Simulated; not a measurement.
System: zinc-blende HgS (metastable phase). Method: r²SCAN0 (plane waves, PAW).

Settings: plane-wave cutoff 520 eV, 8×8×8 k mesh, Fermi–Dirac smearing 0.01 eV, scalar-relativistic PAW data made under PBE.

The volume scan:

```json
[
 {"V (Å³/atom)": "24.263", "E − E_lowest (meV/atom)": "14.10", "P (GPa)": "3.73"},
 {"V (Å³/atom)": "24.902", "E − E_lowest (meV/atom)": "3.32", "P (GPa)": "1.73"},
 {"V (Å³/atom)": "25.489", "E − E_lowest (meV/atom)": "0.00", "P (GPa)": "0.12"},
 {"V (Å³/atom)": "26.179", "E − E_lowest (meV/atom)": "3.08", "P (GPa)": "-1.51"},
 {"V (Å³/atom)": "26.817", "E − E_lowest (meV/atom)": "11.77", "P (GPa)": "-2.82"}
]
```

Problem. Estimate the bulk modulus and its pressure derivative from these points.

Solution. V0 = 25.537 Å³/atom, B0 = 64.6 GPa, B′ = 4.7 (fit to the energies at full precision).

Measured, for comparison: equilibrium volume per atom 24.91 Å³/atom (295 K, no zero-point or thermal correction; as tabulated in Cardona et al. (2009), arXiv:0908.2634). Computed (rounded) less measured: equilibrium volume per atom +2.5 %.

Spin–orbit coupling is not included; it can shift volumes and moduli of such heavy elements.

The computed numbers hold no vibrational or temperature effects.

Computing time: around 29 core-minutes (rough).
